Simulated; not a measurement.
C (diamond): measured values beside static-lattice DFT from the program (plane waves, PAW), each functional on its own relaxed cell.

Basis and source of the measured values:
- a, V: static lattice; 0 K; static lattice: zero-point anharmonic expansion removed; as given in Daniel Mejia-Rodriguez, S. B. Trickey, Physical review. B. (2018), arXiv:1807.09216
- B₀: static lattice; 0 K; 0 K value with the zero-point phonon effect removed; as given in Daniel Mejia-Rodriguez, S. B. Trickey, Physical review. B. (2018), arXiv:1807.09216
- gap: 0 K or low temperature; as given in arXiv:1206.3780
- ε∞: room temperature; 300 K; as given in Jonathan M. Skelton, David S. D. Gunn, Sebastian Metz et al., Journal of Chemical Theory and Computation (2020), arXiv:2005.00277
- G_Hill: temperature not stated; as given in Cormac Toher, Corey Oses, Jose J. Plata et al., Physical Review Materials (2017), arXiv:1611.05714
- C11, C12, C44: 0 K or low temperature; as given in arXiv:2110.11888

| quantity | measured | PBEsol |
|---|---|---|
| a (Å) | 3.553 | … |
| V (Å³/atom) | 5.61 | … |
| B₀ (GPa) | 455 | … |
| gap (eV) | 5.48 | … |
| ε∞ | 5.70 | … |
| G_Hill (GPa) | 534 | … |
| C11 (GPa) | 1080 | … |
| C12 (GPa) | 125 | … |
| C44 (GPa) | 579 | … |

Task: Some entries are withheld; supply them.

Result: 
- a (Å), PBEsol: 3.554
- V (Å³/atom), PBEsol: 5.61
- B₀ (GPa), PBEsol: 450
- gap (eV), PBEsol: 4.03
- ε∞, PBEsol: 5.87
- G_Hill (GPa), PBEsol: 527
- C11 (GPa), PBEsol: 1070
- C12 (GPa), PBEsol: 140
- C44 (GPa), PBEsol: 573

Errors where the measurement is reduced to the static lattice: a: PBEsol 0.0 %; V: PBEsol 0.1 %; B₀: PBEsol -1.1 %.

Where the basis is not the static lattice, differences also hold thermal and zero-point effects, which the calculations leave out.

The cell was relaxed under the symmetry of its start.

Potentials: the later of the program's two PAW sets.

The program is a plane-wave DFT code.
